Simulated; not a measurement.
**AlH₄+ (singlet): inputs that go wrong at scale of all distances = 1.123**

3 inputs are run for AlH₄+ (singlet) as typed; the log has to tell whether the result can be used and what must change.

The runs use an electronic-structure code, Gaussian basis; the settings change from run to run.

17 further runs of the same task are left out: 6 for a known fault of the program, 10 that didn't finish, 1 set aside as unsound or not needed.

**1. The system**

The geometry derives from a PBE0/def2-TZVP stationary point (not a proven minimum). All distances are scaled together.

5 atoms, charge 1, spin multiplicity 1.

Atoms are counted from 1 here; the program's logs count them from 0.

Bond lengths: Al1–H4 1.743 Å, Al1–H5 1.743 Å. Angles: H4–Al1–H5 164.0°.

**2. Try 1**

File in.yaml:

```yaml
crystal:
  periodic: [false, false, false]
  atoms:
    - {symbol: Al, position_ang: [0.000000, 0.000000, -0.133209]}
    - {symbol: H, position_ang: [0.000000, -0.432121, 2.158890]}
    - {symbol: H, position_ang: [0.000000, 0.432124, 2.158889]}
    - {symbol: H, position_ang: [0.000000, 1.725978, -0.375949]}
    - {symbol: H, position_ang: [0.000000, -1.725978, -0.375947]}
basis:
  gaussian: {orbitals: "6-31G*"}
total_charge: 1
correlation: {method: fic_nevpt4_sd, electrons: valence, active_space: {window: {electrons: 4, orbitals: 2}, states: [{multiplicity: 1, weights: [0.5, 1]}]}}
```

Launch:

```sh
> dft run in.yaml --threads 1 --pin off --events-out ev --progress --plain --max-ram 2393MiB
```

Standard output:

```text
Functional definition: HF
  name "HF"
  cite "Fock, Z. Phys. 61, 126 (1930) doi:10.1007/BF01340294"
  parent pbe
  exchange = exact_x
  correlation = 0
512 factors; integrals over basis functions are off by at most 2.0e-7 eV
mean field evaluation 1: about -6635.5357 eV, gradient 7.4e0 eV
mean field evaluation 2: about -6635.5358 eV, gradient 7.4e0 eV
mean field evaluation 4: about -6635.9237 eV, gradient 2.4e-1 eV
mean field evaluation 8: about -6635.9242 eV, gradient 3.2e-4 eV
mean field -6635.92415383 eV, -243.8657146621 hartree, gradient 1.6e-6 eV, S^2 0.000000; 0 other end points of the search recorded, 0 dependent functions left out
reference -6635.92415383 eV, -243.8657146621 hartree; 8, 8 occupied and 19, 19 virtual orbitals, 512 factors
Error: 2 states are sought, and the space of determinants holds 1 states of this symmetry and spin
```

Run time: 0.15 s. Hardware: 1 thread of Arm Neoverse V2, shared host.

What is wrong: The run stopped with an error. It says: «2 states are sought, and the space of determinants holds 1 states of this symmetry and spin». Cure: ask for fewer states or enlarge the space.

**3. Try 2**

File in.yaml:

```yaml
crystal:
  periodic: [false, false, false]
  atoms:
    - {symbol: Al, position_ang: [0.000000, 0.000000, -0.133209]}
    - {symbol: H, position_ang: [0.000000, -0.432121, 2.158890]}
    - {symbol: H, position_ang: [0.000000, 0.432124, 2.158889]}
    - {symbol: H, position_ang: [0.000000, 1.725978, -0.375949]}
    - {symbol: H, position_ang: [0.000000, -1.725978, -0.375947]}
basis:
  gaussian: {orbitals: 6-31G}
total_charge: 1
correlation: {active_space: {ras: {orbitals: [3, 0, 13], electrons: 3, max_holes: 2, max_particles: 2}, fixed_orbitals: true}}
scf: {lower_state_search: off}
output: {forces: true}
```

Same command.

Standard output:

```text
Functional definition: HF
  name "HF"
  cite "Fock, Z. Phys. 61, 126 (1930) doi:10.1007/BF01340294"
  parent pbe
  exchange = exact_x
  correlation = 0
these checks for a lower state are left out or cut short: starts, cluster_reference, orbital_swaps, neighbouring_geometries, increment
266 factors; integrals over basis functions are off by at most 9.8e-4 eV
mean field evaluation 1: about -6635.1451 eV, gradient 6.9e0 eV
mean field evaluation 2: about -6635.1433 eV, gradient 6.9e0 eV
mean field evaluation 4: about -6635.4769 eV, gradient 1.9e-1 eV
mean field evaluation 8: about -6635.4768 eV, gradient 2.4e-4 eV
mean field -6635.47684996 eV, -243.8492765484 hartree, gradient 9.6e-7 eV, S^2 0.000000; 0 other end points of the search recorded, 0 dependent functions left out
reference -6635.47684996 eV, -243.8492765484 hartree; 8, 8 occupied and 13, 13 virtual orbitals, 266 factors
Error: 3 electrons in 16 orbitals form no window around the highest filled level of the reference
```

Wall time 0.09 s (1 thread of Arm Neoverse V2, shared host).

**Diagnosis.** The run stopped with an error. The electron count of the restricted space is wrong. To mend it, count the correlated electrons again.

**4. Try 3**

File in.yaml:

```yaml
crystal:
  periodic: [false, false, false]
  atoms:
    - {symbol: Al, position_ang: [0.000000, 0.000000, -0.133209]}
    - {symbol: H, position_ang: [0.000000, -0.432121, 2.158890]}
    - {symbol: H, position_ang: [0.000000, 0.432124, 2.158889]}
    - {symbol: H, position_ang: [0.000000, 1.725978, -0.375949]}
    - {symbol: H, position_ang: [0.000000, -1.725978, -0.375947]}
basis:
  gaussian: {orbitals: def2-mTZVP}
total_charge: 1
hamiltonian: {xc: r2scan}
correlation: {method: sc_nevpt2, electrons: outside_noble_gas, active_space: {window: {electrons: 2, orbitals: 2}}}
```

The command is unchanged.

Standard output:

```text
Error: invalid value for `correlation.active_space`: it starts from restricted Hartree–Fock orbitals; set hamiltonian.xc: hf without magnetization.spin_polarized
```

It took 0.03 s on 1 thread of Arm Neoverse V2, shared host.

What is wrong: The run was refused. An active space is asked on a functional's orbitals. To mend it, start from Hartree-Fock.

**5. Summary**

```
try                   level                ended                                                                                        cause    time
  1  NEVPT4(SD)(4,2)/6-31G*  stopped by an error  2 states are sought, and the space of determinants holds 1 states of this symmetry and spin  0.15 s
  2              CISD/6-31G  stopped by an error                                          the electron count of the restricted space is wrong  0.09 s
  3  NEVPT2(2,2)/def2-mTZVP              refused                                          an active space is asked on a functional's orbitals  0.03 s
```

2 stopped by an error, 1 refused.
